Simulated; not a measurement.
GeRh in space group Pnma (No. 62; Rh on 4c, Ge on 4c), plane-wave PAW PBEsol, all energies at zero smearing, with the estimated change up to a 700 eV cutoff added, with one set of potentials and settings (totals compare only within such a set). Cell of 8 atoms (4 Rh, 4 Ge): -42373.686 eV.

| element | reference phase | E (eV/atom) |
|---|---|---|
| Rh | Fm-3m, 1 atoms in the cell | -6338.7479 |
| Ge | Fd-3m, 2 atoms in the cell | -4253.4978 |

Formation energy per atom, worked out: (-42373.686 − 4×(-6338.7479) − 4×(-4253.4978))/8 = -0.588 eV/atom (-57 kJ per mol of atoms), at 0 K, without zero-point energy or fitted corrections.

Measured, for comparison: ΔH_f (eV/atom) -0.59 [room temperature; 298 K; as given in Amanda Wang, Ryan Kingsbury, Matthew McDermott et al., Scientific Reports (2021), doi:10.1038/s41598-021-94550-5] against -0.59. The calculation is for a static lattice.

The workflow started from an entry of the Crystallography Open Database (COD). Whether it is the stable phase at ambient conditions was not checked. The PBEsol relaxation kept the symmetry of its start; its stability against distortions is not shown here. No spin polarisation was allowed. The references are the lowest solids computed at this level, not always the standard phases.

Potentials: the later of the program's two PAW sets.
